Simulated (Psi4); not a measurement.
# HF/aug-cc-pVDZ run of CH2Cl2 (dichloromethane)

Aim: the vertical ionisation energy of CH2Cl2 (dichloromethane) at HF/aug-cc-pVDZ, from 2 runs. 

The calculation is run with Psi4 1.11.

3 further runs of the same task are left out: 3 set aside as unsound or not needed.

**The experiment to reproduce.**

NIST CCCBDB quotes, for the gas: dipole moment 1.6 D.

How close the calculation comes is told below.

### Step 1. The molecule

CH2Cl2: 5 atoms, total charge 0, spin state singlet. As SMILES, `ClCCl`. Geometry: relaxed at PBE0-D4/def2-TZVP.

Bond lengths: Cl1–C2 1.762 Å, C2–Cl3 1.762 Å, C2–H4 1.086 Å, C2–H5 1.086 Å. Angles: Cl1–C2–Cl3 112.9°, Cl1–C2–H4 108.1°, Cl1–C2–H5 108.1°, Cl3–C2–H4 108.1°, Cl3–C2–H5 108.1°, H4–C2–H5 111.4°.

### Step 2. Energy and forces at HF/aug-cc-pVDZ

ch2cl2.xyz reads:

```xyz
5
CH2Cl2
Cl     1.630750    -0.338670     0.265360
C     -0.101090    -0.082670     0.062890
Cl    -0.474220     1.284450    -0.984760
H     -0.525010    -0.976700    -0.384090
H     -0.530410     0.113600     1.040610
```

calc.py reads:

```python
import psi4

psi4.set_memory('2200 MB')
psi4.set_num_threads(1)
psi4.core.set_output_file('ch2cl2.out', False)

with open('ch2cl2.xyz') as f:
    atoms = ''.join(f.readlines()[2:])
m = psi4.geometry('0 1\n' + atoms + 'symmetry c1\nno_reorient\nno_com')

psi4.set_options({
    'basis': 'aug-cc-pVDZ',
    'reference': 'rhf',
    'puream': True,
    'e_convergence': 1e-09,
    'd_convergence': 1e-08,
    'scf_type': 'pk',
})

e_tot, wfn = psi4.gradient("hf", molecule=m, return_wfn=True)
print('gradient / Eh bohr^-1')
print(e_tot.np.round(6))
print(f'energy = {wfn.energy():.10f} Eh')
```

Command:

```sh
python calc.py
```

ch2cl2.out, cut to the lines that bear on the results:

```text
[...]
  Running in c1 symmetry.
[...]
  Nuclear repulsion =  134.840211842416522
[...]
  Multiplicity = 1
[...]
  Nalpha       = 21
  Nbeta        = 21
[...]
    Number of basis functions: 95
[...]
   @RHF iter   1:  -958.01345982085843   -1.87384e-01   1.81104e-03 ADIIS/DIIS
[...]
   @RHF iter  10:  -958.03944630703893   -1.52340e-11   8.91265e-09 DIIS
[...]
    Orbital Energies [Eh]
    ---------------------
    Doubly Occupied:
       1A   -104.848471     2A   -104.848471     3A    -11.371449
       4A    -10.575240     5A    -10.575222     6A     -8.042967
       7A     -8.042966     8A     -8.039475     9A     -8.039474
      10A     -8.039361    11A     -8.039359    12A     -1.199493
      13A     -1.101372    14A     -0.897202    15A     -0.678472
      16A     -0.620151    17A     -0.589730    18A     -0.475284
      19A     -0.472175    20A     -0.449263    21A     -0.446381
[...]
  @RHF Final Energy:  -958.03944630703893
   => Energetics <=
    Nuclear Repulsion Energy =            134.8402118424165224
    One-Electron Energy =               -1590.9753628980222402
    Two-Electron Energy =                 498.0957047485668454
    Total Energy =                       -958.0394463070389293
[...]
 Multipole Moments:
 ------------------------------------------------------------------------------------
     Multipole            Electronic (a.u.)      Nuclear  (a.u.)        Total (a.u.)
 ------------------------------------------------------------------------------------
 L = 1.  Multiply by 2.5417464519 to convert [e a0] to [Debye]
 Dipole X            :        -34.5201781           34.0132750           -0.5069030
 Dipole Y            :        -28.2296821           27.8151434           -0.4145387
 Dipole Z            :         21.4725799          -21.1572603            0.3153196
 Magnitude           :                                                    0.7267871
[...]
  -Total Gradient:
     Atom            X                  Y                   Z
    ------   -----------------  -----------------  -----------------
       1       -0.006353560424     0.000430215764    -0.000353784374
       2        0.009020857109     0.007378533484    -0.005606328308
       3        0.000728191989    -0.005029482767     0.003851516827
       4       -0.001689579610    -0.003177235417    -0.001280012571
       5       -0.001705909076     0.000397968948     0.003388608423
[...]
```

The script printed:

```text
gradient / Eh bohr^-1
[[-0.006354  0.00043  -0.000354]
 [ 0.009021  0.007379 -0.005606]
 [ 0.000728 -0.005029  0.003852]
 [-0.00169  -0.003177 -0.00128 ]
 [-0.001706  0.000398  0.003389]]
energy = -958.0394463070 Eh
```

Wall time 38 s (1 thread of Intel Xeon Platinum 8259CL at 2.50GHz (Skylake/Cascade Lake), shared host); peak memory 0.45 GiB.

### Step 3. The doublet cation at the same level

ch2cl2.dat reads:

```
memory 2200 MB

molecule {
  1 2
  Cl     1.630750    -0.338670     0.265360
  C     -0.101090    -0.082670     0.062890
  Cl    -0.474220     1.284450    -0.984760
  H     -0.525010    -0.976700    -0.384090
  H     -0.530410     0.113600     1.040610
  units angstrom
  symmetry c1
  no_reorient
  no_com
}

set reference uhf
set puream true
set e_convergence 1e-09
set d_convergence 1e-08
set scf_type pk
set maxiter 100

e_tot, wfn = gradient("scf/aug-cc-pVDZ", return_wfn=True)
oeprop(wfn, "MULLIKEN_CHARGES", "WIBERG_LOWDIN_INDICES", "QUADRUPOLE", title="SCF")
print_variables()
```

Command:

```sh
psi4 -n 1 ch2cl2.dat ch2cl2.out
```

ch2cl2.out, cut to the lines that bear on the results:

```text
[...]
  Running in c1 symmetry.
[...]
  Nuclear repulsion =  134.840211842416522
[...]
  Multiplicity = 2
[...]
  Nalpha       = 21
  Nbeta        = 20
[...]
    Number of basis functions: 95
[...]
   @UHF iter   1:  -957.56662454849209    2.59451e-01   2.54953e-03 DIIS/ADIIS
[...]
   @UHF iter  17:  -957.62017495245800    4.54747e-13   4.49693e-09 DIIS
[...]
   @S^2 Observed:                7.651745304E-01
[...]
  @UHF Final Energy:  -957.62017495245800
   => Energetics <=
    Nuclear Repulsion Energy =            134.8402118424165224
    One-Electron Energy =               -1579.3184768947080556
    Two-Electron Energy =                 486.8580900998335323
    Total Energy =                       -957.6201749524580009
  UHF NO Occupations:
  HONO-2 :   19  A 1.9987974
  HONO-1 :   20  A 1.9960460
[...]
  -Total Gradient:
     Atom            X                  Y                   Z
    ------   -----------------  -----------------  -----------------
       1        0.018211997875     0.001803017205    -0.001310662010
       2       -0.032118274156    -0.026265378884     0.019981882353
       3        0.001733996858     0.014509849023    -0.011097224644
       4        0.006060729179     0.009936288164     0.002695983870
       5        0.006111550233     0.000016224504    -0.010269979570
[...]
 Multipole Moments:
 ------------------------------------------------------------------------------------
     Multipole            Electronic (a.u.)      Nuclear  (a.u.)        Total (a.u.)
 ------------------------------------------------------------------------------------
 L = 1.  Multiply by 2.5417464519 to convert [e a0] to [Debye]
 Dipole X            :        -33.7562873           34.0132750            0.2569877
 Dipole Y            :        -27.6049973           27.8151434            0.2101461
 Dipole Z            :         20.9974181          -21.1572603           -0.1598422
 Magnitude           :                                                    0.3684475
 L = 2.  Multiply by 1.3450342976 to convert [e a0^2] to [Debye ang]
 Quadrupole XX       :       -194.6824420          177.3040769          -17.3783651
 Quadrupole XY       :         67.4307152          -68.7112167           -1.2805014
[...]
```

Run time: 38 s. Hardware: 1 thread of Intel Xeon Platinum 8259CL at 2.50GHz (Skylake/Cascade Lake), shared host; peak memory 0.45 GiB.

### Step 4. Summary of results

At HF/aug-cc-pVDZ:

| quantity | value |
| --- | --- |
| singlet CH2Cl2: total energy | -958.03945 Eh |
| singlet CH2Cl2: dipole moment | 1.85 D |
| singlet CH2Cl2: HOMO energy | -12.15 eV |
| singlet CH2Cl2: LUMO energy | 0.96 eV |
| singlet CH2Cl2: HOMO–LUMO gap | 13.11 eV |
| singlet CH2Cl2: largest force on an atom | 0.665 eV/Å |
| doublet cation: total energy | -957.62017 Eh |
| doublet cation: HOMO energy (highest over α and β) | -16.50 eV |
| doublet cation: LUMO energy (lowest over α and β) | -10.72 eV |
| doublet cation: ⟨S²⟩ | 0.765 |
| doublet cation: largest force on an atom | 2.368 eV/Å |
| vertical ionisation energy (to the doublet cation) | 11.409 eV |

In words: The vertical ionisation energy comes to 11.41 eV (263 kcal/mol). The largest force (singlet CH2Cl2) is 0.67 eV/Å: the shape isn't a stationary point for this species at this level. The negative HOMO energy of the first species, 12.15 eV, lies 0.74 eV above that difference. At HF/aug-cc-pVDZ: The measured dipole moment is 1.60 D (NIST CCCBDB); the computed value is 0.25 D (15 %) too high.
